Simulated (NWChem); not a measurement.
# C2H6S (dimethyl sulfide): B3LYP/LANL2DZ (core potential)

What is the vertical ionisation energy of C2H6S (dimethyl sulfide) at B3LYP/LANL2DZ (core potential)? 

The results are computed with NWChem 7.3.0.

**The experiment to reproduce.**

From NIST CCCBDB, for the gas: dipole moment 1.5 D.

The runs below are set against these values where they give the same quantity.

## 1. The molecule

The species is C2H6S (9 atoms), meant as a singlet with charge 0. As SMILES, `CSC`. Geometry: relaxed at PBE0-D4/def2-TZVP.

Bond lengths: C1–S2 1.795 Å, S2–C3 1.795 Å, C1–H4 1.092 Å, C1–H5 1.090 Å, C1–H6 1.092 Å, C3–H7 1.092 Å, C3–H8 1.090 Å, C3–H9 1.092 Å. Some angles: C1–S2–C3 99.4°, S2–C1–H4 111.2°, S2–C1–H5 107.2°, S2–C1–H6 111.2°, S2–C3–H7 111.2°, S2–C3–H8 107.2°, S2–C3–H9 111.2°, H4–C1–H5 108.7°, H4–C1–H6 109.7°, H5–C1–H6 108.7°.

## 2. The energy at B3LYP/LANL2DZ (core potential)

Contents of mol.nw:

```
start mol
title "C2H6S"
memory total 2200 mb
geometry units angstrom noautosym nocenter noautoz
  C     -0.474900     1.046900    -0.732500
  S      0.826500    -0.185400    -0.836000
  C      0.522600    -1.063400     0.700100
  H     -1.461300     0.579200    -0.706700
  H     -0.404700     1.666000    -1.627400
  H     -0.347400     1.684100     0.145100
  H     -0.474300    -1.508800     0.710500
  H      1.262800    -1.861300     0.767400
  H      0.639300    -0.403800     1.562500
end
basis spherical bse
  * library LANL2DZ
end
ecp bse
  S library LANL2DZ
end
dft
  xc b3lyp
  grid fine
  convergence energy 1e-08
  iterations 100
  mulliken
  noprint "final vectors analysis"
end
task dft energy
```

Run with:

```bash
nwchem mol.nw > mol.out
```

Standard output:

```text
[...]
          Wavefunction type:  closed shell.
          No. of atoms     :     9
          No. of electrons :    24
[...]
          Charge           :     0
          Spin multiplicity:     1
[...]
          AO basis - number of functions:    38
[...]
              XC Information
              --------------
                         B3LYP Method XC Potential
                     Hartree-Fock (Exact) Exchange  0.200
                        Slater Exchange Functional  0.800 local
                    Becke 1988 Exchange Functional  0.720 non-local
              Lee-Yang-Parr Correlation Functional  0.810
                  VWN I RPA Correlation Functional  0.190 local
[...]
 d= 0,ls=0.0,diis     1    -89.8769817378 -1.53D+02  1.87D-02  1.90D-01     1.2
[...]
 d= 0,ls=0.0,diis     7    -89.9054334976 -9.82D-09  1.16D-06  1.10D-09     4.8
         Total DFT energy =      -89.905433497573
      One electron energy =     -246.146545349151
           Coulomb energy =      108.789139078143
    Exchange-Corr. energy =      -15.326153706606
 Nuclear repulsion energy =       62.778126480041
[...]
      Total Density - Mulliken Population Analysis
     ---------------------------------------------
    Atom       Charge   Shell Charges
 -----------   ------   -------------------------------------------------------
    1 C    6     6.82   2.00  0.72  0.78  2.75  0.57
    2 S    6     5.80   1.02  0.84  2.30  1.63
    3 C    6     6.82   2.00  0.72  0.78  2.75  0.57
    4 H    1     0.76   0.52  0.25
    5 H    1     0.76   0.52  0.24
    6 H    1     0.76   0.52  0.25
    7 H    1     0.76   0.52  0.25
    8 H    1     0.76   0.52  0.24
    9 H    1     0.76   0.52  0.25
[...]
```

Wall time 5.4 s (1 thread of Intel Xeon Platinum 8488C (Sapphire Rapids), shared host); peak memory 0.12 GiB.

## 3. The doublet cation at the same level

Contents of c2h6s.nw:

```
echo
start c2h6s
memory stack 880 mb heap 220 mb global 1100 mb
charge 1

geometry units angstroms noautosym nocenter noautoz
  C     -0.474900     1.046900    -0.732500
  S      0.826500    -0.185400    -0.836000
  C      0.522600    -1.063400     0.700100
  H     -1.461300     0.579200    -0.706700
  H     -0.404700     1.666000    -1.627400
  H     -0.347400     1.684100     0.145100
  H     -0.474300    -1.508800     0.710500
  H      1.262800    -1.861300     0.767400
  H      0.639300    -0.403800     1.562500
end

basis "ao basis" spherical bse
  * library LANL2DZ
end

ecp bse
  S library LANL2DZ
end

dft
  xc b3lyp
  mult 2
  grid fine
  convergence energy 1e-08
  iterations 100
  mulliken
  noprint "final vectors analysis"
end

task dft
```

Run with:

```bash
nwchem c2h6s.nw > c2h6s.out
```

Standard output:

```text
[...]
          Wavefunction type:  spin polarized.
          No. of atoms     :     9
          No. of electrons :    23
[...]
          Charge           :     1
          Spin multiplicity:     2
[...]
          AO basis - number of functions:    38
[...]
              XC Information
              --------------
                         B3LYP Method XC Potential
                     Hartree-Fock (Exact) Exchange  0.200
                        Slater Exchange Functional  0.800 local
                    Becke 1988 Exchange Functional  0.720 non-local
              Lee-Yang-Parr Correlation Functional  0.810
                  VWN I RPA Correlation Functional  0.190 local
[...]
 d= 0,ls=0.0,diis     1    -89.5342765637 -1.52D+02  1.08D-02  1.24D-01     2.0
[...]
 d= 0,ls=0.0,diis     9    -89.5863834043 -3.40D-09  6.37D-07  3.95D-10    12.8
[...]
         Total DFT energy =      -89.586383404287
      One electron energy =     -240.133733520297
           Coulomb energy =      102.771475631207
    Exchange-Corr. energy =      -15.002251995238
 Nuclear repulsion energy =       62.778126480041
[...]
      Total Density - Mulliken Population Analysis
     ---------------------------------------------
    Atom       Charge   Shell Charges
 -----------   ------   -------------------------------------------------------
    1 C    6     6.81   2.00  0.73  0.82  2.78  0.49
    2 S    6     5.32   1.06  0.90  2.23  1.13
    3 C    6     6.81   2.00  0.73  0.82  2.78  0.49
    4 H    1     0.68   0.50  0.18
    5 H    1     0.68   0.50  0.18
    6 H    1     0.68   0.50  0.18
    7 H    1     0.68   0.50  0.18
    8 H    1     0.68   0.50  0.18
    9 H    1     0.68   0.50  0.18
[...]
      <S2> =      0.7522 (Exact =     0.7500)
[...]
```

It took 14 s on 1 thread of Intel Xeon Platinum 8488C (Sapphire Rapids), shared host; peak memory 0.12 GiB.

## 4. Outcome

Level: B3LYP/LANL2DZ (core potential).

```
                                          quantity         value
                       singlet C2H6S: total energy  -89.90543 Eh
                      singlet C2H6S: dipole moment        1.90 D
                      doublet cation: total energy  -89.58638 Eh
                              doublet cation: ⟨S²⟩         0.752
vertical ionisation energy (to the doublet cation)      8.682 eV
```

In words: The vertical ionisation energy comes to 8.68 eV (200 kcal/mol). At B3LYP/LANL2DZ: Experiment gives 1.50 D for the dipole moment (NIST CCCBDB), so the computed value is 0.40 D (27 %) too high. Mulliken charges (doublet cation) run from -0.81 on C1 to +0.68 on S2.
